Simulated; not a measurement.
## Au, first-principles data

Au:
Space group Fm-3m (No. 225); a = 4.0463 Å, b = 4.0463 Å, c = 4.0463 Å, α = 90.00°, β = 90.00°, γ = 90.00°

| atom | site | symmetry | x | y | z |
|---|---|---|---|---|---|
| Au | 4a | m-3m | 0.0000 | 0.0000 | 0.0000 |
(The calculation used a cell of 1 atom; values per cell refer to that cell.)

Space group Fm-3m (No. 225), fcc (Cu type); conventional cell a = b = c = 4.046 Å, α = β = γ = 90.00°.

Method: DFT-LDA with PAW potentials. The cell and atoms are relaxed at this level. Other levels are named where they apply.

### Cell and energy

- Volume per atom = 16.56 Å³
- Density = 19.75 g/cm³

### Electronic structure

Electronic character: metallic (no gap)
Density of states at the Fermi level: 0.28 states/eV per atom (mean over ±0.08 eV)

### Mechanics

Bulk modulus (Birch–Murnaghan fit): 194 GPa
Pressure derivative B′: 5.8
Elastic constants (relaxed ions, GPa): C11 = 214, C12 = 186, C44 = 37.5
Mechanical stability: stable (all eigenvalues of C positive)
Hill bulk and shear moduli: 195 and 25.3 GPa
Young's modulus: 72.7 GPa
Poisson's ratio: 0.44
Debye temperature from the elastic constants: 150 K

### Phonons

* **Dynamical stability on the path**: stable (no imaginary branch)
* **Zero-point energy**: 17.3 meV/atom
* **Vibrational entropy at 300 K**: 47.4 J/(K·mol of atoms)

Measured values beside these (the calculation is for a static lattice, so differences also hold thermal and zero-point effects unless the basis says static lattice):

| quantity | measured | LDA | basis and source |
|---|---|---|---|
| a (Å) | 4.062 | 4.046 | static lattice; 0 K; static lattice: zero-point anharmonic expansion removed; as given in Daniel Mejia-Rodriguez, S. B. Trickey, Physical review. B. (2018), arXiv:1807.09216 |
| B₀ (GPa) | 182 | 194 | static lattice; 0 K; 0 K value with the zero-point phonon effect removed; as given in Daniel Mejia-Rodriguez, S. B. Trickey, Physical review. B. (2018), arXiv:1807.09216 |
| C11 (GPa) | 202 | 214 | 0 K or low temperature; 0 K; extrapolated to 0 K; zero-point effects included; as given in Cristiano Malica, Andrea Dal Corso, Journal of Physics Condensed Matter (2021), arXiv:2109.00459 |
| C12 (GPa) | 170 | 186 | 0 K or low temperature; 0 K; extrapolated to 0 K; zero-point effects included; as given in Cristiano Malica, Andrea Dal Corso, Journal of Physics Condensed Matter (2021), arXiv:2109.00459 |
| C44 (GPa) | 45.4 | 37.5 | 0 K or low temperature; 0 K; extrapolated to 0 K; zero-point effects included; as given in Cristiano Malica, Andrea Dal Corso, Journal of Physics Condensed Matter (2021), arXiv:2109.00459 |

The cell was relaxed with LDA under the symmetry of its start. As this level gives no gap, shear constants depend on the k-mesh and smearing (Fermi–Dirac, 0.1 eV here). As this level gives no gap, phonon frequencies hold no LO–TO term and depend on the k-mesh and smearing (Fermi–Dirac, 0.1 eV here). Scalar-relativistic: spin–orbit coupling is off unless named, which matters more the heavier the elements.

Potentials: the earlier of the program's two PAW sets. The files were generated under PBE; for other functionals the program regenerates the frozen cores, and for LDA and PBEsol the local potential too.
